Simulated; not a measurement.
According to plane-wave PAW PBEsol, Ca in the fcc (Cu type) structure (Fm-3m) relaxes to a = 5.455 Å. Ca has 12 nearest neighbours from 3.86 Å (cuboctahedral).

Electronic character: metallic (no gap).

Measured, for comparison: a (Å) 5.553 [static lattice; 0 K; as given in Gábor I. Csonka, John P. Perdew, Adrienn Ruzsinszky et al., Physical Review B (2009), arXiv:0903.4037] against 5.455. The calculation is for a static lattice.

The PBEsol relaxation kept the symmetry of its start.

Potentials: the earlier of the program's two PAW sets. The files were generated under PBE; for other functionals the program regenerates the frozen cores, and for LDA and PBEsol the local potential too.
